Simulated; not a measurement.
## Property card for Rb

Rb:
```cif
data_Rb
_chemical_formula_sum 'Rb1'
_space_group_name_H-M_alt 'P 1'
_space_group_IT_number 1
_cell_length_a 4.91118
_cell_length_b 4.91118
_cell_length_c 4.91118
_cell_angle_alpha 109.471
_cell_angle_beta 109.471
_cell_angle_gamma 109.471
loop_
_space_group_symop_operation_xyz
  'x, y, z'
loop_
_atom_site_label
_atom_site_type_symbol
_atom_site_fract_x
_atom_site_fract_y
_atom_site_fract_z
_atom_site_occupancy
Rb1 Rb 0.00000 0.00000 0.00000 1
```

Space group Im-3m (No. 229), bcc (W type); conventional cell a = 5.671 Å, b = 5.671 Å, c = 5.671 Å, α = 90.00°, β = 90.00°, γ = 90.00°.

Method: PBE (plane waves, PAW). Geometry: relaxed at this level of theory. Other levels are named where they apply.

### Cell and energy

- Volume per atom = 91.19 Å³
- Density = 1.56 g/cm³

### Electronic structure

Electronic character: metallic (no gap)
Density of states at the Fermi level: 0.91 states/eV per atom (mean over ±0.08 eV)

### Mechanics

* **Bulk modulus (Birch–Murnaghan fit)**: 2.8 GPa
* **Pressure derivative B′**: 3.8
* **Elastic constants (relaxed ions, GPa)**: C11 = 3.0, C12 = 2.6, C44 = 2.0
* **Mechanical stability**: stable (all eigenvalues of C positive)
* **Hill bulk and shear moduli**: 2.8 and 0.9 GPa
* **Young's modulus**: 2.3 GPa
* **Poisson's ratio**: 0.36
* **Debye temperature from the elastic constants**: 55.1 K

Measured values beside these (the calculation is for a static lattice, so differences also hold thermal and zero-point effects unless the basis says static lattice):

```tsv
quantity	measured	PBE	basis and source
a (Å)	5.576	5.671	static lattice; 0 K; as given in Gábor I. Csonka, John P. Perdew, Adrienn Ruzsinszky et al., Physical Review B (2009), arXiv:0903.4037
B₀ (GPa)	2.9	2.8	static lattice; 0 K; corrected for temperature and zero-point phonon effects; sources disagree; as given in H. Levämäki, M. P. J. Punkkinen, K. Kokko et al., Physical Review B (2014), arXiv:1402.3671
C11 (GPa)	3.4	3.0	temperature not stated; as given in arXiv:1601.06701
C12 (GPa)	2.9	2.6	temperature not stated; as given in arXiv:1601.06701
C44 (GPa)	2.2	2.0	temperature not stated; as given in arXiv:1601.06701
```

Symmetry was held in the PBE relaxation. As this level gives no gap, shear constants depend on the k-mesh and smearing (Fermi–Dirac, 0.1 eV here). Spin–orbit coupling is left out wherever it is not named.

Potentials: the earlier of the program's two PAW sets.
